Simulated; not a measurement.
# SiNH₃ (singlet): correlated methods under varied settings at scale of all distances = 1.000

Aim: run SiNH₃ (singlet) at one geometry under a spread of methods and options, and see what each costs and gives.

Method: the settings change from run to run; program: unnamed code, Gaussian basis.

10 further runs of the same task are left out: 1 for a known fault of the program, 7 that didn't finish, 2 set aside as unsound or not needed.

**1. The system**

The geometry derives from a PBE0/def2-TZVP stationary point (not a proven minimum). All distances are scaled together.

5 atoms, charge 0, spin multiplicity 1.

Atoms are counted from 1 here; the program's logs count them from 0.

Bond lengths: Si1–N2 1.593 Å, Si1–H3 1.490 Å, Si1–H4 1.477 Å, N2–H5 1.012 Å. Angles: N2–Si1–H3 129.4°, N2–Si1–H4 118.1°, H3–Si1–H4 112.5°, Si1–N2–H5 121.2°.

**2. CCSD on RHF/def2-SVP**

Contents of in.yaml:

```yaml
crystal:
  periodic: [false, false, false]
  atoms:
    - {symbol: Si, position_ang: [0.000000, -0.029760, 0.504488]}
    - {symbol: N, position_ang: [0.000000, 0.114205, -1.081764]}
    - {symbol: H, position_ang: [0.000000, -1.262006, 1.342706]}
    - {symbol: H, position_ang: [0.000000, 1.204545, 1.315030]}
    - {symbol: H, position_ang: [0.000000, -0.700331, -1.682342]}
basis:
  gaussian: {orbitals: def2-SVP}
magnetization: {spin_polarized: false}
correlation: {method: ccsd, electrons: valence, diis_vectors: 1}
output: {forces: true}
```

On the command line:

```console
> dft run in.yaml --threads 1 --pin off --events-out ev --progress --plain --max-ram 2393MiB
```

The program printed, shortened:

```text
Functional definition: HF
  name "HF"
  cite "Fock, Z. Phys. 61, 126 (1930) doi:10.1007/BF01340294"
  parent pbe
[...]
465 factors; integrals over basis functions are off by at most 1.1e-3 eV
[...]
mean field -9386.16556853 eV, -344.9352224720 hartree, gradient 1.2e-6 eV, S^2 0.000000; 0 other end points of the search recorded, 0 dependent functions left out; unrestricted orbitals would lower it
6 core orbitals not correlated: weight in the atoms' cores, before any rotation towards them, 1.000 or more for the frozen orbitals, at most 0.000 for the correlated occupied ones
reference -9386.16556853 eV, -344.9352224720 hartree; 6, 6 occupied and 35, 35 virtual orbitals, 465 factors
second order -7.42924758 eV of doubles, -0.00000000 eV of singles
cycle   1  -7.66127636 eV  change   -2.3e-1 eV  update   9.4e-2
[...]
cycle  15  -8.04356627 eV  change    2.5e-6 eV  update   2.5e-6
[...]
Total energy: -9394.20913480 eV, -345.2308180803 hartree
Atom 0 at     0.000000    -0.029760     0.504488 Å, force    -0.000000    -0.052599     0.819042 eV/Å
Atom 1 at     0.000000     0.114205    -1.081764 Å, force    -0.000000     0.281383    -0.584861 eV/Å
Atom 2 at     0.000000    -1.262006     1.342706 Å, force     0.000000     0.104194    -0.029826 eV/Å
Atom 3 at     0.000000     1.204545     1.315030 Å, force     0.000000    -0.099953    -0.010511 eV/Å
Atom 4 at     0.000000    -0.700331    -1.682342 Å, force     0.000000    -0.233025    -0.193844 eV/Å
Dipole moment:     0.000000    -0.295485     0.318682 e Å
```

Wall time 1.2 s (1 thread of Intel Xeon Platinum 8488C, shared host).

From the report: correlation -8.0436 eV; T1 0.021; largest double amplitude 0.12.

**3. CCSD(T) on RHF/cc-pVDZ**

Changes to in.yaml since step 2:

```diff
@@ -9,5 +9,5 @@
 basis:
-  gaussian: {orbitals: def2-SVP}
+  gaussian: {orbitals: cc-pVDZ}
 magnetization: {spin_polarized: false}
-correlation: {method: ccsd, electrons: valence, diis_vectors: 1}
+correlation: {method: ccsd_t, electrons: valence}
 output: {forces: true}
```

Same command.

The program printed, shortened:

```text
Functional definition: HF
  name "HF"
  cite "Fock, Z. Phys. 61, 126 (1930) doi:10.1007/BF01340294"
  parent pbe
[...]
449 factors; integrals over basis functions are off by at most 1.2e-3 eV
[...]
mean field -9389.87109387 eV, -345.0713980164 hartree, gradient 1.6e-6 eV, S^2 0.000000; 0 other end points of the search recorded, 0 dependent functions left out; unrestricted orbitals would lower it
6 core orbitals not correlated: weight in the atoms' cores, before any rotation towards them, 1.000 or more for the frozen orbitals, at most 0.000 for the correlated occupied ones
reference -9389.87109387 eV, -345.0713980164 hartree; 6, 6 occupied and 35, 35 virtual orbitals, 449 factors
second order -7.46695626 eV of doubles, -0.00000000 eV of singles
cycle   1  -7.71047393 eV  change   -2.4e-1 eV  update   9.4e-2
[...]
cycle  11  -8.09365474 eV  change   -4.8e-6 eV  update   3.7e-6
perturbative correction -0.28982579 eV, -0.0106509014 hartree
[...]
Total energy: -9398.25457440 eV, -345.3794852436 hartree
Atom 0 at     0.000000    -0.029760     0.504488 Å, force     0.000000    -0.323629     1.554312 eV/Å
Atom 1 at     0.000000     0.114205    -1.081764 Å, force     0.000000     0.769872    -1.435577 eV/Å
Atom 2 at     0.000000    -1.262006     1.342706 Å, force    -0.000000    -0.070325     0.111932 eV/Å
Atom 3 at     0.000000     1.204545     1.315030 Å, force     0.000000     0.110712     0.033430 eV/Å
Atom 4 at     0.000000    -0.700331    -1.682342 Å, force    -0.000000    -0.486630    -0.264097 eV/Å
Dipole moment:    -0.000000    -0.268672     0.281141 e Å
```

It took 1.4 s on 1 thread of Intel Xeon Platinum 8488C, shared host.

From the report: correlation -8.3835 eV; T1 0.020; largest double amplitude 0.12.

**4. NEVPT2(4,4)/cc-pVDZ**

Changes to in.yaml since step 3:

```diff
@@ -10,4 +10,3 @@
   gaussian: {orbitals: cc-pVDZ}
-magnetization: {spin_polarized: false}
-correlation: {method: ccsd_t, electrons: valence}
-output: {forces: true}
+correlation: {method: sc_nevpt2, electrons: outside_noble_gas, active_space: {window: {electrons: 4, orbitals: 4}, states: [{multiplicity: 1, weights: [1, 0.5]}]}}
+scf: {lower_state_search: off}
```

Launched as before.

The program printed, shortened:

```text
Functional definition: HF
  name "HF"
  cite "Fock, Z. Phys. 61, 126 (1930) doi:10.1007/BF01340294"
  parent pbe
[...]
888 factors; integrals over basis functions are off by at most 2.5e-7 eV
[...]
mean field -9389.87118382 eV, -345.0714013222 hartree, gradient 1.6e-6 eV, S^2 0.000000; 0 other end points of the search recorded, 0 dependent functions left out
reference -9389.87118382 eV, -345.0714013222 hartree; 12, 12 occupied and 35, 35 virtual orbitals, 888 factors
state -9391.09876191 eV, -345.1165139849 hartree
state -9386.43779066 eV, -344.9452264507 hartree
state -9391.09876191 eV, -345.1165139849 hartree; corrected -9397.23100711 eV, -345.3418698394 hartree
state -9386.43779066 eV, -344.9452264507 hartree; corrected -9392.80509693 eV, -345.1792206403 hartree
Total energy: -9395.75570372 eV, -345.2876534397 hartree
Checks for a lower state left out: stability, starts, cluster_reference, orbital_swaps, neighbouring_geometries, increment
```

Run time: 1.2 s. Hardware: 1 thread of Intel Xeon Platinum 8488C, shared host.

From the report: 20 determinants; active occupations (of the averaged states) 1.91, 1.64, 0.42, 0.02.

**5. NEVPT2(14,9)/6-31G**

Changes to in.yaml since step 4:

```diff
@@ -9,4 +9,4 @@
 basis:
-  gaussian: {orbitals: cc-pVDZ}
-correlation: {method: sc_nevpt2, electrons: outside_noble_gas, active_space: {window: {electrons: 4, orbitals: 4}, states: [{multiplicity: 1, weights: [1, 0.5]}]}}
-scf: {lower_state_search: off}
+  gaussian: {orbitals: 6-31G}
+correlation: {method: sc_nevpt2, electrons: all, active_space: {window: {electrons: 14, orbitals: 9}}}
+output: {forces: true}
```

Launched as before.

The program printed, shortened:

```text
Functional definition: HF
  name "HF"
  cite "Fock, Z. Phys. 61, 126 (1930) doi:10.1007/BF01340294"
  parent pbe
[...]
368 factors; integrals over basis functions are off by at most 2.4e-4 eV
[...]
mean field -9387.03059406 eV, -344.9670115737 hartree, gradient 3.5e-6 eV, S^2 0.000000; 0 other end points of the search recorded, 0 dependent functions left out; unrestricted orbitals would lower it
reference -9387.03059406 eV, -344.9670115737 hartree; 12, 12 occupied and 16, 16 virtual orbitals, 368 factors
state -9388.88926257 eV, -345.0353163817 hartree
state -9388.88926257 eV, -345.0353163817 hartree; corrected -9391.64462669 eV, -345.1365741455 hartree
state -9388.88903294 eV, -345.0353079432 hartree
state -9388.88903294 eV, -345.0353079432 hartree; corrected -9391.21982962 eV, -345.1209631410 hartree
state -9388.88926257 eV, -345.0353163817 hartree; corrected -9391.64462669 eV, -345.1365741455 hartree
WARN: 1 active orbitals are nearly empty or full. The corrections depend on them more than the energy does, and are more stable in an active space without them
[...]
WARN: the results are in doubt because the forces break the atoms' symmetry
Total energy: -9391.64462669 eV, -345.1365741455 hartree
Atom 0 at     0.000000    -0.029760     0.504488 Å, force     0.150555     0.023345     3.539990 eV/Å
Atom 1 at     0.000000     0.114205    -1.081764 Å, force    -0.024653    -0.027626    -3.258311 eV/Å
Atom 2 at     0.000000    -1.262006     1.342706 Å, force    -0.047884    -0.277005     0.262457 eV/Å
Atom 3 at     0.000000     1.204545     1.315030 Å, force    -0.056577     0.179977     0.085873 eV/Å
Atom 4 at     0.000000    -0.700331    -1.682342 Å, force    -0.021442     0.101309    -0.630009 eV/Å
Dipole moment:    -0.021688    -0.388185     0.287945 e Å
In doubt: the forces break the atoms' symmetry
```

Wall time 4.9 s (1 thread of Intel Xeon Platinum 8488C, shared host).

From the report: 1,296 determinants; active occupations 2.00, 2.00, 2.00, 2.00, 2.00, 1.97, 1.91, 0.09, 0.03. The program marks this result as in doubt; its last lines say why.

**6. BCCD on UHF/6-31G***

Changes to in.yaml since step 5:

```diff
@@ -9,4 +9,7 @@
 basis:
-  gaussian: {orbitals: 6-31G}
-correlation: {method: sc_nevpt2, electrons: all, active_space: {window: {electrons: 14, orbitals: 9}}}
+  gaussian: {orbitals: "6-31G*"}
+magnetization: {spin_polarized: true, initial_magnetization: 0}
+correlation: {method: bccd, electrons: all, diis_vectors: 12}
+accuracy: high
+scf: {lower_state_search: off}
 output: {forces: true}
```

Same command.

The program printed, shortened:

```text
Functional definition: HF
  name "HF"
  cite "Fock, Z. Phys. 61, 126 (1930) doi:10.1007/BF01340294"
  parent pbe
[...]
824 factors; integrals over basis functions are off by at most 3.9e-9 eV
[...]
mean field -9389.31070107 eV, -345.0508039610 hartree, gradient 6.6e-8 eV, S^2 0.139900; 1 other end points of the search recorded, 0 dependent functions left out
reference -9389.31070107 eV, -345.0508039610 hartree; 12, 12 occupied and 28, 28 virtual orbitals, 824 factors
second order -7.00717463 eV of doubles, -0.00000000 eV of singles
cycle   1  -7.30533440 eV  change   -3.0e-1 eV  update   9.5e-2
[...]
cycle  24  -7.73342878 eV  change  -5.7e-10 eV  update  7.0e-10
[...]
Total energy: -9397.04412986 eV, -345.3350022269 hartree
Atom 0 at     0.000000    -0.029760     0.504488 Å, force     0.000000    -0.033726     0.733803 eV/Å
Atom 1 at     0.000000     0.114205    -1.081764 Å, force     0.000000     0.236695    -0.569488 eV/Å
Atom 2 at     0.000000    -1.262006     1.342706 Å, force    -0.000000    -0.064996     0.034217 eV/Å
Atom 3 at     0.000000     1.204545     1.315030 Å, force     0.000000     0.062914     0.026974 eV/Å
Atom 4 at     0.000000    -0.700331    -1.682342 Å, force    -0.000000    -0.200887    -0.225506 eV/Å
Dipole moment:    -0.000000    -0.328518     0.351554 e Å
Checks for a lower state left out: starts, cluster_reference, orbital_swaps, neighbouring_geometries, increment
```

Wall time 19 s (1 thread of Intel Xeon Platinum 8488C, shared host); peak memory 0.35 GiB.

From the report: ⟨S²⟩ of the determinant 0.140 (pure singlet: 0.00); correlation -7.7334 eV; largest double amplitude 0.12.

**7. All runs side by side**

 † marks a result that the program doubts.

| level | correlated | functions | energy (eV) | time |
| --- | --- | --- | --- | --- |
| CCSD on RHF/def2-SVP | valence | 47 | -9394.2091 | 1.2 s |
| CCSD(T) on RHF/cc-pVDZ | valence | 47 | -9398.2546 | 1.4 s |
| NEVPT2(4,4)/cc-pVDZ (mean of several states) | outside noble gas | 47 | -9395.7557 | 1.2 s |
| NEVPT2(14,9)/6-31G † | all | 28 | -9391.6446 | 4.9 s |
| BCCD on UHF/6-31G* | all | 40 | -9397.0441 | 19 s |

**8. What came out**

```
quantity                                                value
    runs                                                    5
quickest  NEVPT2(4,4)/cc-pVDZ (mean of several states), 1.2 s
 slowest                             BCCD on UHF/6-31G*, 19 s
```

What this shows: Total energies in different bases, with other cores or another treatment of relativity can't be set against each other. BCCD on UHF/6-31G* took 16 times as long as NEVPT2(4,4)/cc-pVDZ (mean of several states); the jobs differ in more than the method.
